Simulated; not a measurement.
# SiCl (sextet): inputs that go wrong

2 inputs are run for SiCl (sextet) as typed; the log has to tell whether the result can be used and what must change.

The runs use an electronic-structure code, Gaussian basis; the settings change from run to run.

11 further runs of the same task are left out: 2 that didn't finish, 9 set aside as unsound or not needed. Runs told in other sessions of the task aren't counted.

## (1) What is computed

The geometry is a PBE0/def2-TZVP stationary point (not a proven minimum) of the parent state, kept for this charge and spin.

2 atoms, charge 0, spin multiplicity 6.

Atoms are counted from 1 here; the program's logs count them from 0.

Bond lengths: Si1–Cl2 2.058 Å.

## (2) Input 1

File in.yaml:

```yaml
crystal:
  periodic: [false, false, false]
  atoms:
    - {symbol: Si, position_ang: [0.000000, 0.000000, 0.000000]}
    - {symbol: Cl, position_ang: [0.000000, 0.000000, 2.057900]}
basis:
  gaussian: {orbitals: 6-31G}
magnetization: {spin_polarized: false, initial_magnetization: 5}
correlation: {method: sc_nevpt2, electrons: all, active_space: {window: {electrons: 7, orbitals: 7}, states: [{multiplicity: 6, irrep: 12, weights: [1]}]}}
```

Command:

```
$ dft run in.yaml --threads 1 --pin off --events-out ev --progress --plain --max-ram 2393MiB
```

Output:

```text
Functional definition: HF
  name "HF"
  cite "Fock, Z. Phys. 61, 126 (1930) doi:10.1007/BF01340294"
  parent pbe
  exchange = exact_x
  correlation = 0
496 factors; integrals over basis functions are off by at most 4.9e-8 eV
mean field evaluation 1: about -20351.5413 eV, gradient 1.7e1 eV
mean field evaluation 2: about -20351.5510 eV, gradient 1.7e1 eV
mean field evaluation 4: about -20354.5544 eV, gradient 1.9e0 eV
mean field evaluation 8: about -20354.6134 eV, gradient 3.1e-4 eV
mean field evaluation 16: about -20354.6134 eV, gradient 4.8e-7 eV
mean field -20354.61337594 eV, -748.0182447135 hartree, gradient 4.4e-6 eV, S^2 8.750000; 2 other end points of the search recorded, 0 dependent functions left out
reference -20354.61337594 eV, -748.0182447135 hartree; 18, 13 occupied and 8, 13 virtual orbitals, 496 factors
Error: the irrep 12 is not accepted for these orbitals, which take A1, B1, B2, A2, or 1 to 4
```

Wall time 0.27 s (1 thread of Arm Neoverse V2, shared host).

**Diagnosis.** The run stopped with an error. The symmetry label isn't among those of the (sub)group in which the program labels its orbitals. Fix: name an irrep that the log lists.

## (3) Input 2

File in.yaml:

```yaml
crystal:
  periodic: [false, false, false]
  atoms:
    - {symbol: Si, position_ang: [0.000000, 0.000000, 0.000000]}
    - {symbol: Cl, position_ang: [0.000000, 0.000000, 3.888814]}
basis:
  gaussian: {orbitals: 6-31G, point_charges: [{charge: -0.50, position_ang: [3.073, -0.700, -0.874]}]}
magnetization: {spin_polarized: true, initial_magnetization: 5}
correlation: {method: mp2, electrons: valence}
```

Launched as before.

Output (excerpt; [...] marks lines left out):

```text
Functional definition: HF
  name "HF"
  cite "Fock, Z. Phys. 61, 126 (1930) doi:10.1007/BF01340294"
  parent pbe
[...]
280 factors; integrals over basis functions are off by at most 2.1e-4 eV
[...]
mean field -20358.99513095 eV, -748.1792712398 hartree, gradient 1.7e-6 eV, S^2 8.750660; 10 other end points of the search recorded, 0 dependent functions left out
10 core orbitals not correlated: weight in the atoms' cores, before any rotation towards them, 1.000 or more for the frozen orbitals, at most 0.000 for the correlated occupied ones
reference -20358.99513095 eV, -748.1792712398 hartree; 8, 3 occupied and 8, 13 virtual orbitals, 280 factors
second order -0.77796546 eV of doubles, -0.00000000 eV of singles
Total energy: -20359.77309641 eV, -748.2078609431 hartree
```

It took 0.51 s on 1 thread of Arm Neoverse V2, shared host.

Diagnosis: The run converged, which proves nothing about the input. The coordinates are scaled by the bohr-ångström factor. The shortest distance is 3.89 Å, against 2.06 Å in the geometry of step 1. Its energy belongs to another geometry. To mend it, restore the coordinates in ångström.

## (4) How the runs ended

| input | level | ended | cause | time |
| --- | --- | --- | --- | --- |
| 1 | NEVPT2(7,7)/6-31G | stopped by an error | the symmetry label isn't among those of the (sub)group in which the program labels its orbitals | 0.27 s |
| 2 | MP2 on UHF/6-31G | converged | the coordinates are scaled by the bohr-ångström factor | 0.51 s |

1 stopped by an error, 1 converged. The input that converges on a wrong geometry or spin is the dangerous one: no error points at it, so geometry and ⟨S²⟩ have to be checked.
